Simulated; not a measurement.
**BF+ (quartet): correlated methods under varied settings**

What do other methods and options give for BF+ (quartet) at this geometry, and how long do they take?

The runs use an electronic-structure code, Gaussian basis; the settings change from run to run.

6 further runs of the same task are left out: 1 that didn't finish, 5 set aside as unsound or not needed. Runs told in other sessions of the task aren't counted.

**1. The geometry**

The geometry is a PBE0/def2-TZVP stationary point (not a proven minimum) of the parent state, kept for this charge and spin.

2 atoms, charge 1, spin multiplicity 4.

Atoms are counted from 1 here; the program's logs count them from 0.

Bond lengths: B1–F2 1.212 Å.

Coordinates:

```xyz
2
BF
B     0.00000    0.00000    0.00000
F     0.00000    0.00000    1.21230
```

**2. BCCD(T) on UHF/STO-3G**

Input file in.yaml:

```yaml
crystal:
  periodic: [false, false, false]
  atoms:
    - {symbol: B, position_ang: [0.000000, 0.000000, 0.000000]}
    - {symbol: F, position_ang: [0.000000, 0.000000, 1.212300]}
basis:
  gaussian: {orbitals: STO-3G}
total_charge: 1
magnetization: {spin_polarized: true, initial_magnetization: 3}
correlation: {method: bccd_t, electrons: outside_noble_gas, diis_vectors: 2}
output: {forces: true}
```

Command:

```console
> dft run in.yaml --threads 1 --pin off --events-out ev --progress --plain --max-ram 2393MiB
```

Log, shortened:

```text
Functional definition: HF
  name "HF"
  cite "Fock, Z. Phys. 61, 126 (1930) doi:10.1007/BF01340294"
  parent pbe
[...]
134 factors; integrals over basis functions are off by at most 4.2e-5 eV
[...]
mean field -3314.69658708 eV, -121.8128527931 hartree, gradient 1.2e-6 eV, S^2 3.750588; 11 other end points of the search recorded, 0 dependent functions left out
determinant -3314.69658708 eV, -121.8128527931 hartree, with singles and doubles -3315.16270094 eV, -121.8299821615 hartree
determinant -3314.29666055 eV, -121.7981557642 hartree, with singles and doubles -3314.70831194 eV, -121.8132836737 hartree
determinant -3312.10749587 eV, -121.7177054460 hartree, with singles and doubles -3312.48739355 eV, -121.7316664285 hartree
determinant -3314.69658708 eV, -121.8128527931 hartree, with singles and doubles -3315.33105417 eV, -121.8361690286 hartree
determinant -3314.29666055 eV, -121.7981557642 hartree, with singles and doubles -3314.78934289 eV, -121.8162615064 hartree
2 core orbitals not correlated: weight in the atoms' cores, before any rotation towards them, 1.000 or more for the frozen orbitals, at most 0.000 for the correlated occupied ones
reference -3314.69658708 eV, -121.8128527931 hartree; 6, 3 occupied and 2, 5 virtual orbitals, 134 factors
second order -0.32956823 eV of doubles, -0.00000000 eV of singles
cycle   1  -0.63297390 eV  change    1.5e-3 eV  update   2.5e-3
[...]
cycle  15  -0.63179297 eV  change    6.6e-7 eV  update   3.3e-7
perturbative correction -0.08631380 eV, -0.0031719736 hartree
WARN: these amplitudes may be one of several solutions (largest doubles amplitude 0.69, level shift 0.00 eV)
[...]
Total energy: -3315.41469384 eV, -121.8392427299 hartree
Atom 0 at     0.000000     0.000000     0.000000 Å, force    -0.000000    -0.000000   -20.080496 eV/Å
Atom 1 at     0.000000     0.000000     1.212300 Å, force    -0.000000     0.000000    20.080495 eV/Å
Dipole moment:    -0.000000    -0.000000    -0.072230 e Å
```

Wall time 0.51 s (1 thread of Arm Neoverse V1, shared host).

From the report: ⟨S²⟩ of the determinant 3.751 (pure quartet: 3.75); correlation -0.7181 eV; largest double amplitude 0.69. The report flags that the cluster equations may have other roots.

**3. NEVPT4(SD)(7,6)/6-31G**

Input file in.yaml:

```yaml
crystal:
  periodic: [false, false, false]
  atoms:
    - {symbol: B, position_ang: [0.000000, 0.000000, 0.000000]}
    - {symbol: F, position_ang: [0.000000, 0.000000, 1.212300]}
basis:
  gaussian: {orbitals: 6-31G}
total_charge: 1
magnetization: {spin_polarized: false, initial_magnetization: 3}
correlation: {method: fic_nevpt4_sd, electrons: outside_noble_gas, active_space: {window: {electrons: 7, orbitals: 6}, states: [{multiplicity: 4, weights: [0.5, 1]}], root: 0}}
```

The command is unchanged.

Log, shortened:

```text
Functional definition: HF
  name "HF"
  cite "Fock, Z. Phys. 61, 126 (1930) doi:10.1007/BF01340294"
  parent pbe
[...]
344 factors; integrals over basis functions are off by at most 1.3e-7 eV
[...]
mean field -3357.15572737 eV, -123.3731974189 hartree, gradient 1.5e-6 eV, S^2 3.750000; 9 other end points of the search recorded, 0 dependent functions left out
reference -3357.15572737 eV, -123.3731974189 hartree; 8, 5 occupied and 10, 13 virtual orbitals, 344 factors
state -3357.50575994 eV, -123.3860608787 hartree
state -3357.20902211 eV, -123.3751559645 hartree
state -3357.50575994 eV, -123.3860608787 hartree; corrected -3359.73124528 eV, -123.4678459565 hartree
state -3357.20902211 eV, -123.3751559645 hartree; corrected -3359.32198221 eV, -123.4528058159 hartree
state -3357.37360930 eV, -123.3812044322 hartree
state -3356.98006692 eV, -123.3667420167 hartree
state -3357.37360930 eV, -123.3812044322 hartree; corrected -3359.96631795 eV, -123.4764847176 hartree
state -3356.98006692 eV, -123.3667420167 hartree; corrected -3359.44883526 eV, -123.4574675796 hartree
state -3357.37360930 eV, -123.3812044322 hartree; corrected -3359.96631795 eV, -123.4764847176 hartree
state -3356.98006692 eV, -123.3667420167 hartree; corrected -3359.44883526 eV, -123.4574675796 hartree
WARN: the results are in doubt because another end's mean lies 0.197 eV lower, and its corrected mean 0.163 eV higher
Total energy: -3359.96631795 eV, -123.4764847176 hartree
In doubt: another end's mean lies 0.197 eV lower, and its corrected mean 0.163 eV higher
```

Run time: 1.8 s. Hardware: 1 thread of Arm Neoverse V1, shared host.

From the report: 22 determinants; active occupations (of the averaged states) 2.00, 1.50, 1.50, 1.00, 0.50, 0.50. The program marks this result as in doubt; its last lines say why.

**4. MP2 on UHF/6-31G***

Input file in.yaml:

```yaml
crystal:
  periodic: [false, false, false]
  atoms:
    - {symbol: B, position_ang: [0.000000, 0.000000, 0.000000]}
    - {symbol: F, position_ang: [0.000000, 0.000000, 1.212300]}
basis:
  gaussian: {orbitals: "6-31G*"}
total_charge: 1
magnetization: {spin_polarized: true, initial_magnetization: 3}
correlation: {method: mp2, electrons: valence}
accuracy: high
```

Launched as before.

Log, shortened:

```text
Functional definition: HF
  name "HF"
  cite "Fock, Z. Phys. 61, 126 (1930) doi:10.1007/BF01340294"
  parent pbe
[...]
518 factors; integrals over basis functions are off by at most 3.1e-9 eV
[...]
mean field -3358.56516546 eV, -123.4249933136 hartree, gradient 2.1e-8 eV, S^2 3.752975; 10 other end points of the search recorded, 0 dependent functions left out
2 core orbitals not correlated: weight in the atoms' cores, before any rotation towards them, 1.000 or more for the frozen orbitals, at most 0.000 for the correlated occupied ones
reference -3358.56516546 eV, -123.4249933136 hartree; 6, 3 occupied and 22, 25 virtual orbitals, 518 factors
second order -3.67682897 eV of doubles, -0.00000000 eV of singles
Total energy: -3362.24199444 eV, -123.5601142861 hartree
```

Run time: 0.54 s. Hardware: 1 thread of Arm Neoverse V1, shared host.

From the report: ⟨S²⟩ of the determinant 3.753 (pure quartet: 3.75).

**5. NEVPT4(SD)(3,9)/6-31G**

Input file in.yaml:

```yaml
crystal:
  periodic: [false, false, false]
  atoms:
    - {symbol: B, position_ang: [0.000000, 0.000000, 0.000000]}
    - {symbol: F, position_ang: [0.000000, 0.000000, 1.212300]}
basis:
  gaussian: {orbitals: 6-31G}
total_charge: 1
magnetization: {spin_polarized: false, initial_magnetization: 3}
correlation: {method: fic_nevpt4_sd, electrons: outside_noble_gas, active_space: {window: {electrons: 3, orbitals: 9}, states: [{multiplicity: 4, weights: [1, 1, 0.5, 0.5]}], root: 3}}
```

Launched as before.

Log, shortened:

```text
Functional definition: HF
  name "HF"
  cite "Fock, Z. Phys. 61, 126 (1930) doi:10.1007/BF01340294"
  parent pbe
[...]
344 factors; integrals over basis functions are off by at most 1.3e-7 eV
[...]
mean field -3357.15572737 eV, -123.3731974189 hartree, gradient 1.5e-6 eV, S^2 3.750000; 9 other end points of the search recorded, 0 dependent functions left out
reference -3357.15572737 eV, -123.3731974189 hartree; 8, 5 occupied and 10, 13 virtual orbitals, 344 factors
state -3357.18259346 eV, -123.3741847296 hartree
state -3356.81602462 eV, -123.3607135732 hartree
state -3350.71365530 eV, -123.1364556370 hartree
state -3349.10868414 eV, -123.0774740347 hartree
state -3357.18259346 eV, -123.3741847296 hartree; corrected -3359.73046054 eV, -123.4678171178 hartree
state -3356.81602462 eV, -123.3607135732 hartree; corrected -3359.31996823 eV, -123.4527318036 hartree
state -3350.71365530 eV, -123.1364556370 hartree; corrected -3353.39280094 eV, -123.2349124233 hartree
state -3349.10868414 eV, -123.0774740347 hartree; corrected -3351.99804353 eV, -123.1836560340 hartree
Total energy: -3351.99804353 eV, -123.1836560340 hartree
```

Wall time 4.2 s (1 thread of Arm Neoverse V1, shared host); peak memory 0.31 GiB.


**6. CCSD(T) on UHF/pcseg-2**

Input file in.yaml:

```yaml
crystal:
  periodic: [false, false, false]
  atoms:
    - {symbol: B, position_ang: [0.000000, 0.000000, 0.000000]}
    - {symbol: F, position_ang: [0.000000, 0.000000, 1.212300]}
basis:
  gaussian: {orbitals: pcseg-2}
total_charge: 1
magnetization: {spin_polarized: true, initial_magnetization: 3}
correlation: {method: ccsd_t, electrons: outside_noble_gas}
```

Same command.

Log, shortened:

```text
Functional definition: HF
  name "HF"
  cite "Fock, Z. Phys. 61, 126 (1930) doi:10.1007/BF01340294"
  parent pbe
[...]
365 factors; integrals over basis functions are off by at most 1.6e-3 eV
[...]
mean field -3359.93176112 eV, -123.4752147775 hartree, gradient 1.7e-6 eV, S^2 3.753716; 12 other end points of the search recorded, 0 dependent functions left out
determinant -3359.93176112 eV, -123.4752147775 hartree, with singles and doubles -3365.87337673 eV, -123.6935651238 hartree
determinant -3359.53313511 eV, -123.4605655421 hartree, with singles and doubles -3365.46263094 eV, -123.6784704947 hartree
determinant -3357.12487986 eV, -123.3720637940 hartree, with singles and doubles -3363.12353310 eV, -123.5925102346 hartree
determinant -3359.93176112 eV, -123.4752147775 hartree, with singles and doubles -3365.91727410 eV, -123.6951783224 hartree
determinant -3359.53313511 eV, -123.4605655421 hartree, with singles and doubles -3365.50460757 eV, -123.6800131074 hartree
2 core orbitals not correlated: weight in the atoms' cores, before any rotation towards them, 1.000 or more for the frozen orbitals, at most 0.000 for the correlated occupied ones
reference -3359.93176112 eV, -123.4752147775 hartree; 6, 3 occupied and 52, 55 virtual orbitals, 365 factors
second order -5.52393323 eV of doubles, -0.00000000 eV of singles
cycle   1  -5.98551253 eV  change    4.4e-7 eV  update   2.3e-6
perturbative correction -0.12661309 eV, -0.0046529454 hartree
Total energy: -3366.04388675 eV, -123.6998312514 hartree
```

Run time: 6 s. Hardware: 1 thread of Arm Neoverse V1, shared host.

From the report: ⟨S²⟩ of the determinant 3.754 (pure quartet: 3.75); correlation -6.1121 eV; T1 0.009; largest double amplitude 0.07.

**7. BCCD on UHF/def2-SVPD**

Input file in.yaml:

```yaml
crystal:
  periodic: [false, false, false]
  atoms:
    - {symbol: B, position_ang: [0.000000, 0.000000, 0.000000]}
    - {symbol: F, position_ang: [0.000000, 0.000000, 1.212300]}
basis:
  gaussian: {orbitals: def2-SVPD}
total_charge: 1
magnetization: {spin_polarized: true, initial_magnetization: 3}
correlation: {method: bccd, electrons: outside_noble_gas, diis_vectors: 2}
output: {forces: true}
```

The command is unchanged.

Log, shortened:

```text
Functional definition: HF
  name "HF"
  cite "Fock, Z. Phys. 61, 126 (1930) doi:10.1007/BF01340294"
  parent pbe
[...]
420 factors; integrals over basis functions are off by at most 5.7e-4 eV
[...]
mean field -3355.77633764 eV, -123.3225057813 hartree, gradient 9.5e-7 eV, S^2 3.753343; 11 other end points of the search recorded, 0 dependent functions left out
determinant -3355.77633764 eV, -123.3225057813 hartree, with singles and doubles -3360.38669036 eV, -123.4919331188 hartree
determinant -3355.36602975 eV, -123.3074272444 hartree, with singles and doubles -3359.95543639 eV, -123.4760848276 hartree
determinant -3352.96851914 eV, -123.2193203549 hartree, with singles and doubles -3357.63022882 eV, -123.3906350256 hartree
determinant -3355.77633764 eV, -123.3225057813 hartree, with singles and doubles -3360.43842781 eV, -123.4938344352 hartree
determinant -3355.36602975 eV, -123.3074272444 hartree, with singles and doubles -3359.99469334 eV, -123.4775274941 hartree
2 core orbitals not correlated: weight in the atoms' cores, before any rotation towards them, 1.000 or more for the frozen orbitals, at most 0.000 for the correlated occupied ones
reference -3355.77633764 eV, -123.3225057813 hartree; 6, 3 occupied and 35, 38 virtual orbitals, 420 factors
second order -4.20859878 eV of doubles, -0.00000000 eV of singles
cycle   1  -4.65573392 eV  change    6.4e-3 eV  update   4.2e-3
[...]
cycle  18  -4.65393144 eV  change    6.5e-7 eV  update   3.5e-7
[...]
Total energy: -3360.43026908 eV, -123.4935346073 hartree
Atom 0 at     0.000000     0.000000     0.000000 Å, force     0.000000    -0.000000   -17.006470 eV/Å
Atom 1 at     0.000000     0.000000     1.212300 Å, force    -0.000000    -0.000000    17.006470 eV/Å
Dipole moment:    -0.000000    -0.000000    -0.045583 e Å
```

It took 4.8 s on 1 thread of Arm Neoverse V1, shared host.

From the report: ⟨S²⟩ of the determinant 3.753 (pure quartet: 3.75); correlation -4.6539 eV; largest double amplitude 0.09.

**8. All runs side by side**

 † marks a result that the program doubts.

| level | correlated | functions | energy (eV) | time |
| --- | --- | --- | --- | --- |
| BCCD(T) on UHF/STO-3G † | outside noble gas | 10 | -3315.4147 | 0.51 s |
| NEVPT4(SD)(7,6)/6-31G (lowest root of an average) † | outside noble gas | 18 | -3359.9663 | 1.8 s |
| MP2 on UHF/6-31G* | valence | 30 | -3362.2420 | 0.54 s |
| NEVPT4(SD)(3,9)/6-31G (excited root 3 of an average) | outside noble gas | 18 | -3351.9980 | 4.2 s |
| CCSD(T) on UHF/pcseg-2 | outside noble gas | 60 | -3366.0439 | 6 s |
| BCCD on UHF/def2-SVPD | outside noble gas | 43 | -3360.4303 | 4.8 s |

**9. Results**

| quantity | value |
| --- | --- |
| runs | 6 |
| quickest | BCCD(T) on UHF/STO-3G †, 0.51 s |
| slowest | CCSD(T) on UHF/pcseg-2, 6 s |

**Reading.** Total energies in different bases, with other cores or another treatment of relativity can't be set against each other. CCSD(T) on UHF/pcseg-2 took 12 times as long as BCCD(T) on UHF/STO-3G †; the jobs differ in more than the method.
